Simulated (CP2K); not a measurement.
# SiH2Cl2 (dichlorosilane (DCS)), step by step, part 2 of 2

CP2K 2026.2. Earlier steps stand in the parts before.

## 3. Vibrational wavenumbers at AM1 (run 2)

molecule.xyz reads:

```xyz
5

Cl     3.961092     4.992282     6.932572
Si     5.153304     5.312467     5.278979
Cl     4.199930     6.596005     3.974420
H      5.411301     4.039784     4.609841
H      6.423370     5.899064     5.699538
```

job.py reads:

```python
import numpy as np
from ase.io import read
from ase.calculators.cp2k import CP2K
from ase.vibrations import Vibrations
from ase.thermochemistry import IdealGasThermo

atoms = read("molecule.xyz")
atoms.set_cell([10.5, 10.6, 11.0])
atoms.center()
template = """
&FORCE_EVAL
    METHOD QS
    &DFT
        # Quickstep
        &QS
            METHOD AM1
            EPS_DEFAULT 1.0E-10
            &SE
                &COULOMB
                    CUTOFF [angstrom] 50
                    RC_RANGE [angstrom] 0
                &END COULOMB
                &EXCHANGE
                    CUTOFF [angstrom] 50
                    RC_RANGE [angstrom] 0
                &END EXCHANGE
            &END SE
        &END QS
        &POISSON
            PERIODIC NONE
            POISSON_SOLVER ANALYTIC
        &END POISSON
        # self-consistent field
        &SCF
            SCF_GUESS ATOMIC
            EPS_SCF 1.0E-08
            MAX_SCF 80
            ADDED_MOS 2
            &DIAGONALIZATION
                ALGORITHM STANDARD
            &END DIAGONALIZATION
            &MIXING
                METHOD DIRECT_P_MIXING
                ALPHA 0.4
            &END MIXING
        &END SCF
        &PRINT
            &MOMENTS
                PERIODIC F
                REFERENCE COM
                MAX_MOMENT 1
            &END MOMENTS
            &MULLIKEN OFF
            &END MULLIKEN
            &HIRSHFELD OFF
            &END HIRSHFELD
        &END PRINT
    &END DFT
    &SUBSYS
    &END SUBSYS
&END FORCE_EVAL
"""
calculator = CP2K(command="cp2k.psmp -s", label="qs", inp=template, basis_set=None, basis_set_file=None, potential_file=None, pseudo_potential=None, xc=None, cutoff=None, max_scf=None, charge=None, uks=False,
            force_eval_method=None, print_level="LOW", poisson_solver=None, stress_tensor=False)
atoms.calc = calculator
energy = atoms.get_potential_energy()
print(f"energy {energy:.6f} eV")
vib = Vibrations(atoms, delta=0.005)
vib.run()
vib.summary()
modes = vib.get_energies()[-9:]
thermo = IdealGasThermo(vib_energies=modes, potentialenergy=energy, atoms=atoms, geometry="nonlinear", symmetrynumber=2, spin=0, ignore_imag_modes=True)
thermo.get_gibbs_energy(temperature=298.15, pressure=101325.0)
```

Launch:

```console
OMP_NUM_THREADS=1 python job.py
```

The log of the run:

```text
energy -861.432753 eV
---------------------
  #    meV     cm^-1
---------------------
  0    0.6i      5.1i
  1    0.3i      2.7i
  2    0.3i      2.7i
  3    0.0       0.0
  4    0.0       0.0
  5    0.0       0.0
  6   19.1     154.0
  7   50.2     404.5
  8   53.9     434.8
  9   59.1     477.1
 10   78.7     635.0
 11   91.7     739.3
 12  100.6     811.5
 13  273.8    2208.5
 14  274.5    2214.0
---------------------
Zero-point energy: 0.501 eV
Enthalpy components at T = 298.15 K:
===============================
Enthalpy components at T = 298.15 K:
===============================
E_pot               -861.433 eV
E_ZPE                  0.501 eV
Cv_trans (0->T)        0.039 eV
Cv_rot (0->T)          0.039 eV
Cv_vib (0->T)          0.048 eV
-------------------------------
U                   -860.807 eV
===============================
(C_v -> C_p)           0.026 eV
-------------------------------
H                   -860.781 eV
===============================

Entropy components at T = 298.15 K and P = 101325.0 Pa:
=================================================
{"":15s}{"S":13s}     {"T*S:13s}
S_trans (1 bar)    0.0017248 eV/K        0.514 eV
S_rot              0.0010634 eV/K        0.317 eV
S_elec             0.0000000 eV/K        0.000 eV
S_vib              0.0002595 eV/K        0.077 eV
S (1 bar -> P)    -0.0000011 eV/K       -0.000 eV
-------------------------------------------------
S                  0.0030465 eV/K        0.908 eV
=================================================

Free energy components at T = 298.15 K and P = 101325.0 Pa:
=======================
    H       -860.781 eV
 -T*S         -0.908 eV
-----------------------
    G       -861.689 eV
=======================
```

qs.out:

```text
CP2K| version string:                                       CP2K version 2026.2
 CP2K| Input file name                                                    qs.inp

 GLOBAL| Basis set file name                                           BASIS_SET
 GLOBAL| Potential file name                                           POTENTIAL
 GLOBAL| Coordinate file name                                      __STD_INPUT__
 GLOBAL| Method name                                                        CP2K
 GLOBAL| Project name                                                         qs
 GLOBAL| Run type                                                   ENERGY_FORCE
 GLOBAL| FFT library                                                       FFTW3
 GLOBAL| Diagonalization library                                       ScaLAPACK
 GLOBAL| Global print level                                                  LOW
 GLOBAL| Total number of message passing processes                             1
 GLOBAL| Number of threads for this process                                    1
 GLOBAL| CPU model name                                                  UNKNOWN

 GENERATE|  Preliminary Number of Bonds generated:                             0
 GENERATE|  Achieved consistency in connectivity generation.

 *** WARNING in qs_kind_types.F:2264 :: Information provided in the input ***
 *** file regarding BASIS for KIND <Cl> will be ignored!                  ***

 *** WARNING in qs_kind_types.F:2264 :: Information provided in the input ***
 *** file regarding BASIS for KIND <Si> will be ignored!                  ***

 *** WARNING in qs_kind_types.F:2264 :: Information provided in the input ***
 *** file regarding BASIS for KIND <H> will be ignored!                   ***

                                   2008 - 2015

 SEMIEMPIRICAL|                             Coulomb Integral cutoff/taper values
 SEMIEMPIRICAL| Cutoff [a.u.]                                             94.486
 SEMIEMPIRICAL| Taper  [a.u.]                                             94.486
 SEMIEMPIRICAL| Range  [a.u.]                                              0.000

 SEMIEMPIRICAL|                            Exchange Integral cutoff/taper values
 SEMIEMPIRICAL| Cutoff [a.u.]                                             94.486
 SEMIEMPIRICAL| Taper  [a.u.]                                             94.486
 SEMIEMPIRICAL| Range  [a.u.]                                              0.000

 TOTAL NUMBERS AND MAXIMUM NUMBERS

  Total number of            - Atomic kinds:                                   3
                             - Atoms:                                          5
                             - Shell sets:                                     8
                             - Shells:                                         8
                             - Primitive Cartesian functions:                 48
                             - Cartesian basis functions:                     14
                             - Spherical basis functions:                     14

  Maximum angular momentum of the orbital basis functions:                     1

 SCF PARAMETERS         Density guess:                                    ATOMIC
                        --------------------------------------------------------
                        max_scf:                                              80
                        max_scf_history:                                       0
                        max_diis:                                              4
                        --------------------------------------------------------
                        eps_scf:                                        1.00E-08
                        eps_scf_history:                                0.00E+00
                        eps_diis:                                       1.00E-01
                        eps_eigval:                                     1.00E-05
                        --------------------------------------------------------
                        level_shift [a.u.]:                             0.000000
                        added MOs                                         2    0
                        --------------------------------------------------------
                        Mixing method:                           DIRECT_P_MIXING
                        --------------------------------------------------------
                        No outer SCF

 Extrapolation method: initial_guess

[... 9 lines left out ...]
  Step     Update method      Time    Convergence         Total energy    Change
[... 36 lines left out ...]
  Total energy [eV]:                                         -861.43275315467076
[... 4 lines left out ...]
 SE_DIPOLE| Dipole type                                             non-periodic
[... 1 line left out ...]
 SE_DIPOLE| Moment [Debye]         -1.59593140       0.71656675       0.25961387
[... 15 lines left out ...]
  Step     Update method      Time    Convergence         Total energy    Change
[... 31 lines left out ...]
  Total energy [eV]:                                         -861.43270425001901
[... 4 lines left out ...]
 SE_DIPOLE| Dipole type                                             non-periodic
[... 1 line left out ...]
 SE_DIPOLE| Moment [Debye]         -1.60658049       0.71517134       0.26428439
[... 15 lines left out ...]
  Step     Update method      Time    Convergence         Total energy    Change
[... 31 lines left out ...]
  Total energy [eV]:                                         -861.43269189082287
[... 4 lines left out ...]
 SE_DIPOLE| Dipole type                                             non-periodic
[... 1 line left out ...]
 SE_DIPOLE| Moment [Debye]         -1.58530084       0.71795493       0.25496059
[... 15 lines left out ...]
  Step     Update method      Time    Convergence         Total energy    Change
[... 30 lines left out ...]
  Total energy [eV]:                                         -861.43273859859755
[... 4 lines left out ...]
 SE_DIPOLE| Dipole type                                             non-periodic
[... 1 line left out ...]
 SE_DIPOLE| Moment [Debye]         -1.59620688       0.70777224       0.26092287
[... 15 lines left out ...]
  Step     Update method      Time    Convergence         Total energy    Change
[... 33 lines left out ...]
  Total energy [eV]:                                         -861.43273853266498
[... 4 lines left out ...]
 SE_DIPOLE| Dipole type                                             non-periodic
[... 1 line left out ...]
 SE_DIPOLE| Moment [Debye]         -1.59566642       0.72535500       0.25832505
[... 15 lines left out ...]
  Step     Update method      Time    Convergence         Total energy    Change
[... 23 lines left out ...]
  *** SCF run converged in    21 steps ***

  Core-core repulsion energy [eV]:                            744.48999322418433
  Core Hamiltonian energy [eV]:                             -1403.53196232476216
  Two-electron integral energy [eV]:                         -404.78136661304882
  Electronic energy [eV]:                                   -1605.92264563128651

  Total energy [eV]:                                         -861.43265240710230

  Atomic reference energy [eV]:                               857.92465621085080
  Heat of formation [kcal/mol]:                               -80.89632048717762

 SE_DIPOLE| Dipole type                                             non-periodic
 SE_DIPOLE| Moment [a.u.]          -0.62680814       0.28283998       0.09635122
 SE_DIPOLE| Moment [Debye]         -1.59318723       0.71890744       0.24490035
 SE_DIPOLE| Derivative [a.u.]       0.00000000       0.00000000       0.00000000

 ENERGY| Total FORCE_EVAL ( QS ) energy [hartree]            -31.657068855744690

 Extrapolation method: ASPC

 Number of electrons:                                                         20
 Number of occupied orbitals:                                                 10
 Number of molecular orbitals:                                                12

 Number of orbital functions:                                                 14
 Number of independent orbital functions:                                     14

 SCF WAVEFUNCTION OPTIMIZATION

  Step     Update method      Time    Convergence         Total energy    Change
  ------------------------------------------------------------------------------
     1 P_Mix/Diag. 0.40E+00    0.0     0.00339554       -31.6570431060 -3.17E+01
     2 P_Mix/Diag. 0.40E+00    0.0     0.00257830       -31.6570510714 -7.97E-06
     3 DIIS/Diag.  0.17E-03    0.0     0.00309313       -31.6570569547 -5.88E-06
     4 DIIS/Diag.  0.80E-04    0.0     0.00021664       -31.6570692237 -1.23E-05
     5 DIIS/Diag.  0.12E-03    0.0     0.00014763       -31.6570691173  1.06E-07
     6 DIIS/Diag.  0.92E-04    0.0     0.00056552       -31.6570691917 -7.43E-08
     7 DIIS/Diag.  0.20E-05    0.0     0.00001043       -31.6570693142 -1.23E-07
     8 DIIS/Diag.  0.46E-06    0.0     0.00000206       -31.6570693143 -8.01E-11
     9 DIIS/Diag.  0.15E-06    0.0     0.00000044       -31.6570693143 -4.30E-12
    10 DIIS/Diag.  0.13E-06    0.0     0.00000011       -31.6570693143 -2.34E-13
    11 DIIS/Diag.  0.10E-06    0.0     0.00000029       -31.6570693143 -8.53E-14
    12 DIIS/Diag.  0.51E-07    0.0     0.00000021       -31.6570693143 -1.28E-13
    13 DIIS/Diag.  0.53E-07    0.0     0.00000008       -31.6570693143  1.07E-14
    14 DIIS/Diag.  0.42E-07    0.0     0.00000005       -31.6570693143 -3.20E-14
    15 DIIS/Diag.  0.32E-07    0.0     0.00000004       -31.6570693143 -1.42E-14
    16 DIIS/Diag.  0.24E-07    0.0     0.00000002       -31.6570693143 -2.13E-14
    17 DIIS/Diag.  0.20E-07    0.0     0.00000003       -31.6570693143  3.55E-15
    18 DIIS/Diag.  0.16E-07    0.0     0.00000002       -31.6570693143 -1.07E-14
    19 DIIS/Diag.  0.13E-07    0.0     0.00000002       -31.6570693143  3.55E-15
    20 DIIS/Diag.  0.11E-07    0.0     0.00000001       -31.6570693143  3.55E-15
    21 DIIS/Diag.  0.93E-08    0.0     0.00000001       -31.6570693143 -7.11E-15
    22 DIIS/Diag.  0.77E-08    0.0     9.0598E-09       -31.6570693143  0.00E+00

  *** SCF run converged in    22 steps ***

  Core-core repulsion energy [eV]:                            743.33686373198270
  Core Hamiltonian energy [eV]:                             -1403.53293735721036
  Two-electron integral energy [eV]:                         -402.47318252015913
  Electronic energy [eV]:                                   -1604.76952861729001

  Total energy [eV]:                                         -861.43266488530730

  Atomic reference energy [eV]:                               857.92465621085080
  Heat of formation [kcal/mol]:                               -80.89660824144573

 SE_DIPOLE| Dipole type                                             non-periodic
 SE_DIPOLE| Moment [a.u.]          -0.62897057       0.28099826       0.10793638
 SE_DIPOLE| Moment [Debye]         -1.59868357       0.71422627       0.27434690
 SE_DIPOLE| Derivative [a.u.]       0.00000000       0.00000000       0.00000000

 ENERGY| Total FORCE_EVAL ( QS ) energy [hartree]            -31.657069314310320

 Extrapolation method: ASPC

 Number of electrons:                                                         20
 Number of occupied orbitals:                                                 10
 Number of molecular orbitals:                                                12

 Number of orbital functions:                                                 14
 Number of independent orbital functions:                                     14

 SCF WAVEFUNCTION OPTIMIZATION

  Step     Update method      Time    Convergence         Total energy    Change
  ------------------------------------------------------------------------------
     1 P_Mix/Diag. 0.40E+00    0.0     0.00263795       -31.6570325687 -3.17E+01
     2 P_Mix/Diag. 0.40E+00    0.0     0.00197172       -31.6570415900 -9.02E-06
     3 DIIS/Diag.  0.18E-03    0.0     0.00227793       -31.6570483049 -6.71E-06
     4 DIIS/Diag.  0.51E-04    0.0     0.00010109       -31.6570623284 -1.40E-05
     5 DIIS/Diag.  0.74E-04    0.0     0.00006910       -31.6570622668  6.16E-08
     6 DIIS/Diag.  0.58E-04    0.0     0.00025
```

Run time: 2 s. Hardware: 1 thread of Arm Neoverse V1, shared host.

## 4. Results

This closing draws on all 2 parts.

| quantity | value |
| --- | --- |
| run 1, AM1: total energy at the end | -31.65707 Eh |
| run 1, AM1: dipole moment | 1.77 D |
| run 1, AM1: heat of formation | -80.9 kcal/mol |
| run 2, AM1: lowest harmonic wavenumber | 154 cm⁻¹ |
| run 2, AM1: highest harmonic wavenumber | 2214 cm⁻¹ |
| run 2, AM1: zero-point energy | 48.3 kJ/mol |
| run 2, AM1: ideal-gas entropy at 298.15 K (symmetry number 2 as used) | 70.3 cal/(mol K) |

What this shows: The optimisation (run 1, AM1) took 6 steps. Experiment gives 1.13 D for the dipole moment (NIST CCCBDB), so the computed value is 0.64 D (57 %) too high. The measured heat of formation at 298 K is -76.6 kcal/mol (NIST-JANAF tables); the method is off by -4.3 kcal/mol. All 9 modes (run 2, AM1) are real, so the shape is a minimum at this level.
